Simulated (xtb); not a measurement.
Relaxation of [ammonia]+ (intended: bonds N1–H2, N1–H3, N1–H4; all coordinates scaled by 1.25). Method: GFN2-xTB as run in xtb.

```bash
xtb start.xyz --gfn 2 --chrg 1 --uhf 1 --ohess vtight --cycles 600 --iterations 500
```

```xyz
4

N      0.111082     0.225910     0.235808
H      0.880747    -0.776626     0.160929
H     -1.046957    -0.201036     0.517948
H      0.055063     0.751835    -0.914590
```

Output:

```
   -------------------------------------------------
          |                Calculation Setup                |
           -------------------------------------------------

          program call               : xtb start.xyz --gfn 2 --chrg 1 --uhf 1 --ohess vtight --cycles 600 --iterations 500
          coordinate file            : start.xyz


molecular fragmentation (1/2 indicates fragments):
1112
# atoms in fragment 1/2:     3     1
 fragment masses (1/2) :       16.02        1.01
CMA distance (Bohr)    :   2.488
constraining FC (au)   :  0.0500

           -------------------------------------------------
          |                 G F N 2 - x T B                 |
           -------------------------------------------------

        Reference                      10.1021/acs.jctc.8b01176
      * Hamiltonian:
        H0-scaling (s, p, d)           1.850000    2.230000    2.230000
        zeta-weighting                 0.500000
      * Dispersion:
        s8                             2.700000
        a1                             0.520000
        a2                             5.000000
        s9                             5.000000
      * Repulsion:
        kExp                           1.500000    1.000000
        rExp                           1.000000
      * Coulomb:
        alpha                          2.000000
        third order                    shell-resolved
        anisotropic                    true
        a3                             3.000000
        a5                             4.000000
        cn-shift                       1.200000
        cn-exp                         4.000000
        max-rad                        5.000000


          ...................................................
          :                      SETUP                      :
          :.................................................:
          :  # basis functions                   7          :
          :  # atomic orbitals                   7          :
          :  # shells                            5          :
          :  # electrons                         7          :
          :  max. iterations                   500          :
          :  Hamiltonian                  GFN2-xTB          :
          :  restarted?                      false          :
          :  GBSA solvation                  false          :
          :  PC potential                    false          :
          :  electronic temp.          300.0000000     K    :
          :  accuracy                    1.0000000          :
          :  -> integral cutoff          0.2500000E+02      :
          :  -> integral neglect         0.1000000E-07      :
          :  -> SCF convergence          0.1000000E-05 Eh   :
          :  -> wf. convergence          0.1000000E-03 e    :
          :  Broyden damping             0.4000000          :
          :  net charge                          1          :
          :  unpaired electrons                  1          :
          ...................................................

 iter      E             dE          RMSdq      gap      omega  full diag
   1     -3.7603507 -0.376035E+01  0.450E+00    6.79       0.0  T
   2     -3.7671157 -0.676502E-02  0.248E+00    7.64       1.0  T
   3     -3.7675762 -0.460464E-03  0.710E-01    7.97       1.0  T
   4     -3.7675967 -0.204959E-04  0.203E-01    8.08       1.0  T
   5     -3.7676009 -0.418347E-05  0.354E-02    8.08       1.4  T
   6     -3.7676014 -0.480968E-06  0.173E-02    8.08       2.9  T
   7     -3.7676014 -0.804918E-07  0.102E-03    8.08      49.1  T
   8     -3.7676014 -0.388162E-09  0.436E-04    8.08     114.7  T
   9     -3.7676014 -0.725215E-10  0.206E-05    8.08    2422.4  T

   *** convergence criteria satisfied after 9 iterations ***

         #    Occupation            Energy/Eh            Energy/eV
      -------------------------------------------------------------
         1        2.0000           -0.8915305             -24.2598
         2        2.0000           -0.7915536             -21.5393
         3        2.0000           -0.7915440             -21.5390
         4        1.0001           -0.7730070             -21.0346 (HOMO)
         5                         -0.4760464             -12.9539 (LUMO)
         6                         -0.3845993             -10.4655
         7                         -0.3845509             -10.4642
      -------------------------------------------------------------
                  HL-Gap            0.2969606 Eh            8.0807 eV
             Fermi-level           -0.7032376 Eh          -19.1361 eV


         :::::::::::::::::::::::::::::::::::::::::::::::::::::
         ::                     SUMMARY                     ::
         :::::::::::::::::::::::::::::::::::::::::::::::::::::
         :: total energy              -3.761673351461 Eh    ::
         :: gradient norm              0.167831912838 Eh/a0 ::
         :: HOMO-LUMO gap              8.080709030546 eV    ::
[...]
           -------------------------------------------------

    * Orbital Energies and Occupations

         #    Occupation            Energy/Eh            Energy/eV
      -------------------------------------------------------------
         1        2.0000           -0.9436855             -25.6790
         2        2.0000           -0.8516106             -23.1735
         3        2.0000           -0.8515981             -23.1732
         4        1.0000           -0.8000894             -21.7715 (HOMO)
         5                         -0.3398065              -9.2466 (LUMO)
         6                         -0.0998942              -2.7183
         7                         -0.0998032              -2.7158
      -------------------------------------------------------------
                  HL-Gap            0.4602829 Eh           12.5249 eV
             Fermi-level           -0.6977389 Eh          -18.9864 eV

     #   Z          covCN         q      C6AA      α(0)
     1   7 N        2.577    -0.039    22.010     6.968
     2   1 H        0.859     0.346     0.591     1.204
     3   1 H        0.859     0.346     0.591     1.204
     4   1 H        0.859     0.346     0.591     1.204

 Mol. C6AA /au·bohr⁶  :         48.810971
 Mol. C8AA /au·bohr⁸  :        900.672486
 Mol. α(0) /au        :         10.579738


Wiberg/Mayer (AO) data.
largest (>0.10) Wiberg bond orders for each atom

 ---------------------------------------------------------------------------
     #   Z sym  total        # sym  WBO       # sym  WBO       # sym  WBO
 ---------------------------------------------------------------------------
     1   7 N    2.639 --     4 H    0.880     2 H    0.880     3 H    0.880
     2   1 H    0.880 --     1 N    0.880
     3   1 H    0.880 --     1 N    0.880
     4   1 H    0.880 --     1 N    0.880
 ---------------------------------------------------------------------------

Topologies differ in total number of bonds
Writing topology from bond orders to xtbtopo.mol

molecular dipole:
                 x           y           z       tot (Debye)
 q only:       -0.000       0.000       0.000
   full:        0.000       0.000       0.000       0.000
molecular quadrupole (traceless):
                xx          xy          yy          xz          yz          zz
 q only:        0.675      -0.620      -0.281      -0.647      -1.316      -0.394
  q+dip:        0.987      -0.907      -0.412      -0.947      -1.925      -0.576
   full:        0.743      -0.683      -0.310      -0.713      -1.448      -0.433

           -------------------------------------------------
          |                Geometry Summary                 |
Refinement of some symmetry elements was terminated before convergence was reached.
Some symmetry elements may remain unidentified.
Molecule has the following symmetry elements: (C3) 3*(C2) (S3) 4*(sigma)
It seems to be the D3h point group
           -------------------------------------------------

      molecular mass/u    :       17.0305255
   center of mass at/Å    :       -0.0000479      -0.0000300       0.0000153
  moments of inertia/u·Å² :        0.1597664E+01   0.1597975E+01   0.3195639E+01
rotational constants/cm⁻¹ :        0.1055143E+02   0.1054937E+02   0.5275200E+01

 * 3 selected distances

     #   Z          #   Z                                           value/Å
     1   7 N        2   1 H                                       1.0280212
     1   7 N        3   1 H                                       1.0280061 (min)
     1   7 N        4   1 H                                       1.0280266 (max)

 * 1 distinct bonds (by element types)

   Z      Z             #   av. dist./Å        max./Å        min./Å
   1 H    7 N           3     1.0280180     1.0280266     1.0280061

           -------------------------------------------------
          |               Frequency Printout                |
           -------------------------------------------------
 projected vibrational frequencies (cm⁻¹)
eigval :       -0.00    -0.00    -0.00    -0.00    -0.00     0.00
eigval :      749.45  1198.67  1198.89  3185.94  3235.25  3235.45
 reduced masses (amu)
   1:  1.73   2:  2.08   3:  8.97   4: 10.77   5:  9.99   6:  4.58   7:  3.32   8:  2.10
   9:  2.10  10:  1.01  11:  2.23  12:  2.23
 IR intensities (km·mol⁻¹)
   1:  3.86   2:  5.71   3: 42.66   4: 52.31   5: 48.05   6: 19.16   7:353.52   8:145.18
   9:145.13  10:  0.00  11:304.15  12:304.24
 Raman intensities (Ä⁴*amu⁻¹)
   1:  0.00   2:  0.00   3:  0.00   4:  0.00   5:  0.00   6:  0.00   7:  0.00   8:  0.00
   9:  0.00  10:  0.00  11:  0.00  12:  0.00
 output can be read by thermo (or use thermo option).
 writing <g98.out> molden fake output.
 recommended (thermochemical) frequency scaling factor: 1.0
           -------------------------------------------------
          |             Thermodynamic Functions             |
           -------------------------------------------------

d3h symmetry found (for desy threshold:  0.10E+00) used in thermo

          ...................................................
          :                      SETUP                      :
          :.................................................:
          :  # frequencies                           6      :
          :  # imaginary freq.                       0      :
          :  linear?                             false      :
          :  only rotor calc.                    false      :
          :  symmetry                              d3h      :
          :  rotational number                       6      :
          :  scaling factor                  1.0000000      :
          :  rotor cutoff                   50.0000000 cm⁻¹ :
          :  imag. cutoff                  -20.0000000 cm⁻¹ :
          :.................................................:

    mode    ω/cm⁻¹     T·S(HO)/kcal·mol⁻¹    T·S(FR)/kcal·mol⁻¹   T·S(vib)
   ------------------------------------------------------------------------
   ------------------------------------------------------------------------

   temp. (K)  partition function   enthalpy   heat capacity  entropy
                                   cal/mol     cal/K/mol   cal/K/mol   J/K/mol
 298.15  VIB   1.03                   80.316      1.149      0.336
         ROT   36.4                  888.752      2.981     10.122
         INT   37.6                  969.068      4.130     10.458
         TR   0.680E+26             1481.254      4.968     34.426
         TOT                        2450.3221     9.0983    44.8840   187.7949

       T/K    H(0)-H(T)+PV         H(T)/Eh          T*S/Eh         G(T)/Eh
   ------------------------------------------------------------------------
    298.15    0.390484E-02    0.330737E-01    0.213259E-01    0.117478E-01
   ------------------------------------------------------------------------

         :::::::::::::::::::::::::::::::::::::::::::::::::::::
         ::                  THERMODYNAMIC                  ::
         :::::::::::::::::::::::::::::::::::::::::::::::::::::
         :: total free energy          -3.829049727133 Eh   ::
         ::.................................................::
         :: total energy               -3.840797556268 Eh   ::
         :: zero point energy           0.029168851733 Eh   ::
         :: G(RRHO) w/o ZPVE           -0.017421022598 Eh   ::
         :: G(RRHO) contrib.            0.011747829135 Eh   ::
         :::::::::::::::::::::::::::::::::::::::::::::::::::::

optimized geometry written to: xtbopt.xyz


           -------------------------------------------------
          | TOTAL ENERGY               -3.840797556268 Eh   |
          | TOTAL ENTHALPY             -3.807723867705 Eh   |
          | TOTAL FREE ENERGY          -3.829049727133 Eh   |
          | GRADIENT NORM               0.000047670433 Eh/α |
          | HOMO-LUMO GAP              12.524936295588 eV   |
           -------------------------------------------------
```

Outcome: the intended bonds are there; minimum. This xTB method has no spin polarisation; the multiplicity only sets the occupations. Bonds are judged by distance (1.2 times the sum of covalent radii, 1.32 for bridging hydrogen, 1.5 where pieces are held stiffly; atoms across a flat four-ring of two O, N, S or halogen bridges, and doubly bridged s-block atoms, are not joined).
